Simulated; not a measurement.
According to PBEsol (plane waves, PAW), Ni in the fcc (Cu type) structure (Fm-3m) relaxes to a = 3.464 Å. Ni has 12 nearest neighbours from 2.45 Å (cuboctahedral).

Electronic character: metallic (no gap). The magnetic state found is ferromagnetic. The net moment is 0.63 μB per atom.

The bulk modulus is 231 GPa. The relaxed-ion elastic constants in GPa are C11 = 318, C12 = 185, C44 = 151. The elastic constants imply a Debye temperature near 518 K.

Measured, for comparison: a (Å) 3.508 [static lattice; 0 K; as given in Daniel Mejia-Rodriguez, S. B. Trickey, Physical review. B. (2018), arXiv:1807.09216] against 3.464; B₀ (GPa) 192 [static lattice; 0 K; as given in Daniel Mejia-Rodriguez, S. B. Trickey, Physical review. B. (2018), arXiv:1807.09216] against 231; C11 (GPa) 261 [0 K or low temperature; 0 K; as given in Changle Li, Song Lu, Levente Vitos, Scripta Materialia (2021), arXiv:2102.01972] against 318. The calculation is for a static lattice.

Symmetry was held in the PBEsol relaxation. Spin order of the final state: ferromagnetic, chosen from 3 collinear starts compared on coarse meshes (ties went to the first, and starts can fall back to one state), not a proven ground state. Textbook magnetic order: ferromagnetic. As this level gives no gap, shear constants depend on the k-mesh and smearing (Fermi–Dirac, 0.1 eV here). On the denser mesh and wider smearing of the elastic run this cell carries a stress of 0.3 GPa.

Potentials: the earlier of the program's two PAW sets. The files were generated under PBE; for other functionals the program regenerates the frozen cores, and for LDA and PBEsol the local potential too.
